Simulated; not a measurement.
We consider rock-salt SrSe, described by r²SCANh (PAW).

Numerical settings: plane-wave cutoff 520 eV, 8×8×8 k mesh, Fermi–Dirac smearing 0.01 eV, scalar-relativistic PAW data made under PBE.

The volume scan:

| V (Å³/atom) | E − E_lowest (meV/atom) |
|---|---|
| 29.256 | 12.00 |
| 29.882 | 4.10 |
| 30.796 | 0.00 |
| 31.566 | 2.56 |
| 32.336 | 9.91 |

What bulk modulus B0 and pressure derivative B′ does a third-order Birch–Murnaghan fit give?

V0 = 30.802 Å³/atom, B0 = 45.3 GPa, B′ = 4.3 (fit to the energies at full precision).

Measured, for comparison: equilibrium volume per atom 30.28 Å³/atom (room temperature, no zero-point or thermal correction; as tabulated in Lucero et al. (2012), arXiv:1111.4515). Computed (rounded) less measured: equilibrium volume per atom +1.7 %.

The computed numbers hold no vibrational or temperature effects.

The result took around 16 core-minutes (rough).

The program is an electronic-structure code.
